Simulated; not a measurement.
# C3H2F2: one molecule under many settings, part 2 of 2

Gaussian basis; the settings change from run to run. The steps go on from the part before.

## (7) wPBEh/def2-TZVPD

Set apart from the defaults: unrestricted orbitals, atoms shaken by 0.15 Å.

in.yaml

```yaml
crystal:
  periodic: [false, false, false]
  atoms:
    - {symbol: F, position_ang: [-0.176299, -1.900511, 0.239255]}
    - {symbol: C, position_ang: [0.191272, -0.549554, 0.349763]}
    - {symbol: F, position_ang: [1.475305, -0.512090, 1.067084]}
    - {symbol: C, position_ang: [-0.637867, 0.612271, 0.330400]}
    - {symbol: C, position_ang: [0.141264, 0.265010, -0.852327]}
    - {symbol: H, position_ang: [-1.515941, 1.087129, 0.822883]}
    - {symbol: H, position_ang: [0.420375, 0.515033, -1.512061]}
basis:
  gaussian: {orbitals: def2-TZVPD}
magnetization: {spin_polarized: true, initial_magnetization: 0}
hamiltonian: {xc: {name: wPBEh}}
output: {forces: true}
```

Run with:

```console
> dft run in.yaml --threads 2 --pin off --events-out ev --progress --plain --max-ram 4352MiB
```

Log:

```text
Functional definition: wPBEh
  name "wPBEh"
  cite "Heyd, Scuseria & Ernzerhof, J. Chem. Phys. 118, 8207 (2003) doi:10.1063/1.1564060"
  cite "Krukau, Vydrov, Izmaylov & Scuseria, J. Chem. Phys. 125, 224106 (2006) doi:10.1063/1.2404663"
  cite "Heyd & Scuseria, J. Chem. Phys. 120, 7274 (2004) doi:10.1063/1.1668634"
  cite "Ernzerhof & Perdew, J. Chem. Phys. 109, 3313 (1998) doi:10.1063/1.476928"
  cite "Perdew, Burke & Ernzerhof, Phys. Rev. Lett. 77, 3865 (1996) doi:10.1103/PhysRevLett.77.3865"
  parent pbe
  parameter a = 0.25
  parameter omega = 0.11/bohr
  exchange = wpbe_x - a*pbe_x_sr(omega) + a*exact_x_sr(omega)
  correlation = pbe_c
1018 factors; their error is unknown
99 factors; integrals over basis functions are off by at most 3.0e-6 eV
mean field evaluation 1: about -8560.3552 eV, gradient 3.6e1 eV
mean field evaluation 2: about -8556.4620 eV, gradient 4.4e1 eV
mean field evaluation 4: about -8565.5011 eV, gradient 3.0e0 eV
mean field evaluation 8: about -8565.5467 eV, gradient 4.2e-1 eV
mean field evaluation 16: about -8565.5472 eV, gradient 6.8e-5 eV
mean field -8565.54715085 eV, -314.7780518574 hartree, gradient 3.1e-5 eV, S^2 0.000000; 1 other end points of the search recorded, 0 dependent functions left out
the calculation of the forces begins
reference -8565.54720019 eV, -314.7780536707 hartree; 19, 19 occupied and 190, 190 virtual orbitals, 1018 factors
Total energy: -8565.54720019 eV, -314.7780536707 hartree
Atom 0 at    -0.176299    -1.900511     0.239255 Å, force     0.400362     1.742772     0.873852 eV/Å
Atom 1 at     0.191272    -0.549554     0.349763 Å, force     2.783191    -0.862733    -1.245238 eV/Å
Atom 2 at     1.475305    -0.512090     1.067084 Å, force    -2.452922    -0.558778    -0.679488 eV/Å
Atom 3 at    -0.637867     0.612271     0.330400 Å, force     1.407847    -1.815642    -4.053907 eV/Å
Atom 4 at     0.141264     0.265010    -0.852327 Å, force   -14.879273    -8.737685    33.966015 eV/Å
Atom 5 at    -1.515941     1.087129     0.822883 Å, force     1.122164    -0.082614    -0.566781 eV/Å
Atom 6 at     0.420375     0.515033    -1.512061 Å, force    11.618631    10.314680   -28.294453 eV/Å
Dipole moment:    -0.393656     0.510070    -0.280914 e Å
```

Run time: 13 s. Hardware: 2 threads of Arm Neoverse V2, shared host; peak memory 0.74 GiB.

Largest force 38.098 eV/Å, dipole 3.38 D, ⟨S²⟩ 0.000.

## (8) RPBE/6-31G*

This run has atoms shaken by 0.03 Å, density fitting with def2-universal-jkfit, D3(BJ) dispersion.

in.yaml

```yaml
crystal:
  periodic: [false, false, false]
  atoms:
    - {symbol: F, position_ang: [-0.086414, -1.798603, 0.293841]}
    - {symbol: C, position_ang: [0.294750, -0.506504, 0.308923]}
    - {symbol: F, position_ang: [1.349424, -0.497828, 1.130480]}
    - {symbol: C, position_ang: [-0.614435, 0.578452, 0.171084]}
    - {symbol: C, position_ang: [0.138668, 0.349366, -0.828800]}
    - {symbol: H, position_ang: [-1.402573, 1.215308, 0.683944]}
    - {symbol: H, position_ang: [0.450321, 0.569450, -1.801457]}
basis:
  gaussian: {orbitals: "6-31G*", fitting: {mean_field: def2-universal-jkfit}}
hamiltonian: {xc: {name: RPBE}, dispersion: d3bj}
output: {forces: true}
```

Same command.

Log:

```text
Functional definition: RPBE
  name "RPBE"
  cite "Hammer, Hansen & Nørskov, Phys. Rev. B 59, 7413 (1999) doi:10.1103/PhysRevB.59.7413"
  cite "Perdew, Burke & Ernzerhof, Phys. Rev. Lett. 77, 3865 (1996) doi:10.1103/PhysRevLett.77.3865"
  parameter kappa = 0.804
  parameter beta = 0.06672455060314922
  exchange = rpbe_x(kappa = kappa, mu = beta*pi^2/3)
  correlation = pbe_c(beta = beta)
415 factors; integrals over basis functions are off by at most 6.2e-2 eV
mean field evaluation 1: about -8569.2085 eV, gradient 4.5e1 eV
mean field evaluation 2: about -8567.5787 eV, gradient 5.2e1 eV
mean field evaluation 4: about -8573.6602 eV, gradient 3.0e0 eV
mean field evaluation 8: about -8573.6783 eV, gradient 7.0e-2 eV
mean field -8573.67829504 eV, -315.0768658947 hartree, gradient 3.7e-5 eV, S^2 0.000000; 0 other end points of the search recorded, 0 dependent functions left out
the calculation of the forces begins
reference -8573.67831052 eV, -315.0768664638 hartree; 19, 19 occupied and 60, 60 virtual orbitals, 415 factors
Total energy: -8574.27771024 eV, -315.0988939973 hartree
Atom 0 at    -0.086414    -1.798603     0.293841 Å, force    -0.929953    -1.543143    -0.297498 eV/Å
Atom 1 at     0.294750    -0.506504     0.308923 Å, force     0.072330    -0.758885     0.104506 eV/Å
Atom 2 at     1.349424    -0.497828     1.130480 Å, force     1.683845     0.632779     1.075466 eV/Å
Atom 3 at    -0.614435     0.578452     0.171084 Å, force    -4.041657     2.430738     3.947809 eV/Å
Atom 4 at     0.138668     0.349366    -0.828800 Å, force     1.894655    -0.580386    -2.372877 eV/Å
Atom 5 at    -1.402573     1.215308     0.683944 Å, force     0.844193    -0.707594    -0.789727 eV/Å
Atom 6 at     0.450321     0.569450    -1.801457 Å, force     0.476587     0.526491    -1.667679 eV/Å
Dipole moment:    -0.189294     0.385164    -0.239696 e Å
```

It took 0.75 s on 2 threads of Arm Neoverse V2, shared host.

Largest force 6.151 eV/Å, dipole 2.36 D.

## (9) SPW92/def2-TZVP

in.yaml

```yaml
crystal:
  periodic: [false, false, false]
  atoms:
    - {symbol: F, position_ang: [-0.117878, -1.814169, 0.277335]}
    - {symbol: C, position_ang: [0.289654, -0.522265, 0.304158]}
    - {symbol: F, position_ang: [1.388781, -0.492233, 1.095894]}
    - {symbol: C, position_ang: [-0.634136, 0.578919, 0.226162]}
    - {symbol: C, position_ang: [0.125882, 0.360914, -0.820675]}
    - {symbol: H, position_ang: [-1.406320, 1.171635, 0.690282]}
    - {symbol: H, position_ang: [0.415318, 0.649099, -1.818755]}
basis:
  gaussian: {orbitals: def2-TZVP}
hamiltonian: {xc: {name: SPW92}}
```

Same command.

Log:

```text
Functional definition: SPW92
  name "SPW92"
  cite "Dirac, Proc. Camb. Phil. Soc. 26, 376 (1930) doi:10.1017/S0305004100016108"
  cite "Slater, Phys. Rev. 81, 385 (1951) doi:10.1103/PhysRev.81.385"
  cite "Perdew & Wang, Phys. Rev. B 45, 13244 (1992) doi:10.1103/PhysRevB.45.13244"
  exchange = slater_x
  correlation = pw_c
940 factors; their error is unknown
mean field evaluation 1: about -8507.6683 eV, gradient 5.9e1 eV
mean field evaluation 2: about -8501.5630 eV, gradient 7.6e1 eV
mean field evaluation 4: about -8515.0576 eV, gradient 7.7e0 eV
mean field evaluation 8: about -8515.1101 eV, gradient 5.9e-1 eV
mean field evaluation 16: about -8515.1106 eV, gradient 4.5e-5 eV
mean field -8515.11057728 eV, -312.9245419658 hartree, gradient 4.5e-5 eV, S^2 0.000000; 0 other end points of the search recorded, 0 dependent functions left out
reference -8515.11060234 eV, -312.9245428869 hartree; 19, 19 occupied and 148, 148 virtual orbitals, 940 factors
Total energy: -8515.11060234 eV, -312.9245428869 hartree
```

Run time: 0.85 s. Hardware: 2 threads of Arm Neoverse V2, shared host.

## (10) PBE0/def2-TZVP

This run has the search for lower states set to off.

in.yaml, as its differences from that of step 9:

```diff
@@ -12,2 +12,4 @@
   gaussian: {orbitals: def2-TZVP}
-hamiltonian: {xc: {name: SPW92}}
+hamiltonian: {xc: {name: PBE0}}
+scf: {lower_state_search: off}
+output: {forces: true}
```

Same command.

Log:

```text
Functional definition: PBE0
  name "PBE0"
  cite "Adamo & Barone, J. Chem. Phys. 110, 6158 (1999) doi:10.1063/1.478522"
  cite "Perdew, Burke & Ernzerhof, Phys. Rev. Lett. 77, 3865 (1996) doi:10.1103/PhysRevLett.77.3865"
  parent pbe
  parameter a = 0.25
  parameter kappa = 0.804
  parameter beta = 0.06672455060314922
  exchange = (1 - a)*pbe_x(kappa = kappa, mu = beta*pi^2/3) + a*exact_x
  correlation = pbe_c(beta = beta)
these checks for a lower state are left out or cut short: stability, starts, cluster_reference, orbital_swaps, neighbouring_geometries, increment
940 factors; their error is unknown
mean field evaluation 1: about -8565.0212 eV, gradient 4.7e1 eV
mean field evaluation 2: about -8565.4892 eV, gradient 4.4e1 eV
mean field evaluation 4: about -8569.3470 eV, gradient 1.8e0 eV
mean field evaluation 8: about -8569.3553 eV, gradient 6.7e-2 eV
mean field evaluation 16: about -8569.3705 eV, gradient 5.1e-5 eV
mean field -8569.37051295 eV, -314.9185578230 hartree, gradient 1.8e-6 eV, S^2 0.000000; 0 other end points of the search recorded, 0 dependent functions left out
the calculation of the forces begins
reference -8569.37053296 eV, -314.9185585583 hartree; 19, 19 occupied and 148, 148 virtual orbitals, 940 factors
Total energy: -8569.37053296 eV, -314.9185585583 hartree
Atom 0 at    -0.117878    -1.814169     0.277335 Å, force    -0.000155    -0.004255     0.000730 eV/Å
Atom 1 at     0.289654    -0.522265     0.304158 Å, force     0.000011     0.000027     0.000167 eV/Å
Atom 2 at     1.388781    -0.492233     1.095894 Å, force     0.003162    -0.001317     0.002540 eV/Å
Atom 3 at    -0.634136     0.578919     0.226162 Å, force    -0.000502     0.001290    -0.001205 eV/Å
Atom 4 at     0.125882     0.360914    -0.820675 Å, force    -0.000804     0.001267    -0.000455 eV/Å
Atom 5 at    -1.406320     1.171635     0.690282 Å, force    -0.001940     0.001784     0.000681 eV/Å
Atom 6 at     0.415318     0.649099    -1.818755 Å, force     0.000228     0.001204    -0.002458 eV/Å
Dipole moment:    -0.256285     0.467625    -0.283459 e Å
Checks for a lower state left out: stability, starts, cluster_reference, orbital_swaps, neighbouring_geometries, increment
```

Wall time 2.1 s (2 threads of Arm Neoverse V2, shared host); peak memory 0.3 GiB.

Largest force 0.004 eV/Å, dipole 2.90 D.

## (11) All runs side by side

```
                 level  charge  multiplicity  geometry  functions  energy (eV)    time
      B3LYP/cc-pVTZ-DK       0             1   relaxed        178    -8584.036   2.8 s
       PBEsol/def2-SVP       1             2   relaxed         80    -8519.488   1.8 s
rPW86-PBE/ANO-RCC-VTZP       0             1    scaled        178    -8599.861    10 s
        wB97X/def2-SVP       0             1   relaxed         80    -8566.125   3.5 s
  PBE0-DH/x2c-TZVPPall       0             1    shaken        183    -8574.497    10 s
      wPBEh/def2-TZVPD       0             1    shaken        209    -8565.547    13 s
           RPBE/6-31G*       0             1    shaken         79    -8574.278  0.75 s
       SPW92/def2-TZVP       0             1   relaxed        167    -8515.111  0.85 s
        PBE0/def2-TZVP       0             1   relaxed        167    -8569.371   2.1 s
```

## (12) Outcome

What follows sums up all 2 parts.

| quantity | value |
| --- | --- |
| runs | 9 |
| quickest | RPBE/6-31G*, 0.75 s |
| slowest | wPBEh/def2-TZVPD, 13 s |
| spread of total energies, same state and geometry | 68.9 eV |
| dipole, same state and geometry | 2.84 to 2.90 D |

wPBEh/def2-TZVPD took 17 times as long as RPBE/6-31G*. The jobs differ in tasks and options as well as level. The totals spread over 69 eV; they can't be compared across methods or bases. At the PBE0-D4/def2-TZVP geometry and in the same state, runs without warnings or point charges leave forces up to 0.42 eV/Å (B3LYP/cc-pVTZ-DK), against 38.1 eV/Å where the atoms were moved.
